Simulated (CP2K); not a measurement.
# H2S (hydrogen sulfide): HF/aug-cc-pVTZ

What is the vertical singlet–triplet gap of H2S (hydrogen sulfide) at HF/aug-cc-pVTZ? 

Program for the calculation: CP2K 2026.2.

**The experiment to reproduce.**

NIST CCCBDB quotes, for the gas: dipole moment 0.97 D.

How close the calculation comes is told below.

### Step 1. The structure to begin with

The species is H2S (3 atoms), meant as a singlet with charge 0. As SMILES, `S`. Geometry: relaxed at PBE0-D4/def2-TZVP.

Bond lengths: S1–H2 1.341 Å, S1–H3 1.341 Å. Angles: H2–S1–H3 92.3°.

### Step 2. A single-point energy at HF/aug-cc-pVTZ

molecule.inp reads:

```
&FORCE_EVAL
   METHOD QS
   &DFT
      BASIS_SET_FILE_NAME ./aug_cc_pvtz.basis
      POTENTIAL_FILE_NAME POTENTIAL
      &QS
         METHOD GAPW
         EPS_DEFAULT 1.0E-10
      &END QS
      &MGRID
         CUTOFF 280
         REL_CUTOFF 50
         NGRIDS 4
      &END MGRID
      &POISSON
         PERIODIC NONE
         POISSON_SOLVER MULTIPOLE
      &END POISSON
      &SCF
         SCF_GUESS ATOMIC
         EPS_SCF 1.0E-07
         MAX_SCF 150
         ADDED_MOS 5
         &DIAGONALIZATION
            ALGORITHM STANDARD
         &END DIAGONALIZATION
         &MIXING
            METHOD DIRECT_P_MIXING
            ALPHA 0.4
         &END MIXING
      &END SCF
      &XC
         &XC_FUNCTIONAL NONE
         &END XC_FUNCTIONAL
         &HF
            FRACTION 1
            &SCREENING
               EPS_SCHWARZ 1.0E-10
            &END SCREENING
            &MEMORY
               MAX_MEMORY 1050
            &END MEMORY
         &END HF
      &END XC
      &PRINT
         &MOMENTS
            PERIODIC F
            REFERENCE COM
            MAX_MOMENT 1
         &END MOMENTS
         &MO ON
            ENERGIES T
            OCCUPATION_NUMBERS T
            NDIGITS 6
            &EACH
               QS_SCF 0
            &END EACH
            ADD_LAST NUMERIC
         &END MO
         &LOWDIN ON
         &END LOWDIN
         &HIRSHFELD OFF
         &END HIRSHFELD
      &END PRINT
   &END DFT
   &SUBSYS
      &CELL
         ABC 9.7 10.3 9.3
         PERIODIC NONE
      &END CELL
      &COORD
         UNIT bohr
         S      0.9363593    -0.5302572     0.4609042
         H      0.1850042     1.8853798     0.3068915
         H     -1.1213635    -1.3551226    -0.7677957
      &END COORD
      &TOPOLOGY
         &CENTER_COORDINATES
         &END CENTER_COORDINATES
      &END TOPOLOGY
      &KIND S
         BASIS_SET aug-cc-pVTZ
         POTENTIAL ALL
         LEBEDEV_GRID 194
         RADIAL_GRID 100
      &END KIND
      &KIND H
         BASIS_SET aug-cc-pVTZ
         POTENTIAL ALL
         LEBEDEV_GRID 194
         RADIAL_GRID 100
      &END KIND
   &END SUBSYS
&END FORCE_EVAL

&GLOBAL
   PROJECT_NAME molecule
   RUN_TYPE ENERGY
   PRINT_LEVEL MEDIUM
&END GLOBAL
```

Run with:

```sh
$ OMP_NUM_THREADS=1 cp2k.psmp -i molecule.inp -o molecule.out
```

The log of the run:

```text
CP2K| version string:                                       CP2K version 2026.2
[...]
 GLOBAL| Method name                                                        CP2K
[...]
 GLOBAL| Run type                                                         ENERGY
[...]
 DFT| Spin restricted Kohn-Sham (RKS) calculation                            RKS
 DFT| Multiplicity                                                             1
[...]
 DFT| Charge                                                                   0
[...]
 QS| Method:                                                                GAPW
[...]
 QS| Density cutoff [a.u.]:                                                140.0
[...]
 QS| Relative density cutoff [a.u.]:                                        25.0
[...]
                             - Atoms:                                          3
[...]
                             - Spherical basis functions:                     96
[...]
 Number of electrons:                                                         18
[...]
     1 P_Mix/Diag. 0.40E+00   14.2     0.91599035      -398.6841296874 -3.99E+02
[...]
    16 DIIS/Diag.  0.23E-07    0.5     0.00000001      -398.7138732093 -9.09E-13
  *** SCF run converged in    16 steps ***
[...]
  Overlap energy of the core charge distribution:               0.00000064154554
  Self energy of the core charge distribution:               -174.76444004657884
  Core Hamiltonian energy:                                   -227.48583639878231
  Hartree energy:                                              40.70235690595875
  Exchange-correlation energy:                                  0.00000000000000
  Hartree-Fock Exchange energy:                               -25.71813286562116
[...]
                     Mulliken Population Analysis
 #  Atom  Element  Kind  Atomic population                           Net charge
       1     S        1         16.330410                             -0.330410
       2     H        2          0.835180                              0.164820
       3     H        2          0.834410                              0.165590
 # Total charge                             18.000000                  0.000000
[...]
  Dipole moment [Debye]
    X= -0.8845148E+00 Y=  0.4991051E+00 Z= -0.4367855E+00  Total=      1.1055559
 ENERGY| Total FORCE_EVAL ( QS ) energy [hartree]           -398.713873209347014
[...]
```

It took 26 s on 1 thread of Intel Xeon Platinum 8375C at 2.90GHz (Ice Lake), shared host; peak memory 0.62 GiB.

### Step 3. The triplet, same level

job.inp reads:

```
&GLOBAL
 PROJECT job
 RUN_TYPE ENERGY
 PRINT_LEVEL MEDIUM
&END GLOBAL

&FORCE_EVAL
 METHOD QUICKSTEP
 &DFT
  BASIS_SET_FILE_NAME ./aug_cc_pvtz.basis
  POTENTIAL_FILE_NAME POTENTIAL
  MULTIPLICITY 3
  SPIN_POLARIZED T
  &QS
   METHOD GAPW
   EPS_DEFAULT 1.0E-10
  &END QS
  &MGRID
   CUTOFF 280
   REL_CUTOFF 50
   NGRIDS 4
  &END MGRID
  &POISSON
   PERIODIC NONE
   POISSON_SOLVER MULTIPOLE
  &END POISSON
  &SCF
   SCF_GUESS ATOMIC
   EPS_SCF 1.0E-07
   MAX_SCF 100
   ADDED_MOS 10
   &DIAGONALIZATION
    ALGORITHM STANDARD
   &END DIAGONALIZATION
   &MIXING
    METHOD DIRECT_P_MIXING
    ALPHA 0.4
   &END MIXING
  &END SCF
  &XC
   &XC_FUNCTIONAL NONE
   &END XC_FUNCTIONAL
   &HF
    FRACTION 1
    &SCREENING
     EPS_SCHWARZ 1.0E-10
    &END SCREENING
    &MEMORY
     MAX_MEMORY 1050
    &END MEMORY
   &END HF
  &END XC
  &PRINT
   &MOMENTS
    PERIODIC F
    REFERENCE COM
    MAX_MOMENT 1
   &END MOMENTS
   &MO ON
    ENERGIES T
    OCCUPATION_NUMBERS T
    NDIGITS 6
    &EACH
     QS_SCF 0
    &END EACH
    ADD_LAST NUMERIC
   &END MO
   &LOWDIN ON
   &END LOWDIN
   &HIRSHFELD OFF
   &END HIRSHFELD
  &END PRINT
 &END DFT
 &SUBSYS
  &CELL
   ABC 9.7 10.3 9.3
   PERIODIC NONE
  &END CELL
  &COORD
   S      0.495500    -0.280600     0.243900
   H      0.097900     0.997700     0.162400
   H     -0.593400    -0.717100    -0.406300
  &END COORD
  &TOPOLOGY
   &CENTER_COORDINATES
   &END CENTER_COORDINATES
  &END TOPOLOGY
  &KIND S
   BASIS_SET aug-cc-pVTZ
   POTENTIAL ALL
   LEBEDEV_GRID 194
   RADIAL_GRID 100
  &END KIND
  &KIND H
   BASIS_SET aug-cc-pVTZ
   POTENTIAL ALL
   LEBEDEV_GRID 194
   RADIAL_GRID 100
  &END KIND
 &END SUBSYS
&END FORCE_EVAL
```

Run with:

```sh
$ OMP_NUM_THREADS=1 cp2k.psmp -i job.inp > job.out 2>&1
```

The log of the run:

```text
CP2K| version string:                                       CP2K version 2026.2
[...]
 GLOBAL| Method name                                                        CP2K
[...]
 GLOBAL| Run type                                                         ENERGY
[...]
 DFT| Spin unrestricted (spin-polarized) Kohn-Sham calculation               UKS
 DFT| Multiplicity                                                             3
[...]
 DFT| Charge                                                                   0
[...]
 QS| Method:                                                                GAPW
[...]
 QS| Density cutoff [a.u.]:                                                140.0
[...]
 QS| Relative density cutoff [a.u.]:                                        25.0
[...]
                             - Atoms:                                          3
[...]
                             - Spherical basis functions:                     96
[...]
 Number of electrons:                                                         10
[...]
     1 P_Mix/Diag. 0.40E+00   12.3     2.33814919      -398.9983568462 -3.99E+02
[...]
    51 DIIS/Diag.  0.85E-08    0.9     0.00000004      -398.5211606016  3.41E-13
  *** SCF run converged in    51 steps ***
[...]
  Overlap energy of the core charge distribution:               0.00000064154577
  Self energy of the core charge distribution:               -174.76444004657884
  Core Hamiltonian energy:                                   -227.54286042406090
  Hartree energy:                                              40.85624618531706
  Exchange-correlation energy:                                  0.00000000000000
  Hartree-Fock Exchange energy:                               -25.61112810651361
[...]
  Ideal and single determinant S**2 :                    2.000000       2.015108
[...]
                     Mulliken Population Analysis
 #  Atom  Element  Kind  Atomic population (alpha,beta) Net charge  Spin moment
       1     S        1         8.360114     7.293532     0.346354     1.066583
       2     H        2         0.900102     0.341881    -0.241983     0.558220
       3     H        2         0.739784     0.364587    -0.104371     0.375197
 # Total charge and spin       10.000000     8.000000    -0.000000     2.000000
[...]
  Dipole moment [Debye]
    X=  0.1414210E+01 Y= -0.1275940E+01 Z=  0.6579613E+00  Total=      2.0151736
 ENERGY| Total FORCE_EVAL ( QS ) energy [hartree]           -398.521160601648432
[...]
```

Wall time 56 s (1 thread of Intel Xeon Platinum 8375C at 2.90GHz (Ice Lake), shared host); peak memory 0.65 GiB.

### Step 4. Results

At HF/aug-cc-pVTZ:

```
                                        quantity          value
                           singlet: total energy  -398.71387 Eh
                          singlet: dipole moment         1.11 D
                            singlet: HOMO energy      -10.47 eV
                            singlet: LUMO energy        0.81 eV
                          singlet: HOMO–LUMO gap       11.28 eV
                           triplet: total energy  -398.52116 Eh
                          triplet: dipole moment         2.02 D
     triplet: HOMO energy (highest over α and β)       -3.96 eV
      triplet: LUMO energy (lowest over α and β)       -2.17 eV
                                   triplet: ⟨S²⟩          2.015
vertical energy of the triplet above the singlet       5.244 eV
```

In words: At this shape the triplet lies 5.24 eV (506 kJ/mol) above the singlet. At HF/aug-cc-pVTZ: The measured dipole moment is 0.97 D (NIST CCCBDB); the computed value is 0.14 D (14 %) too high.
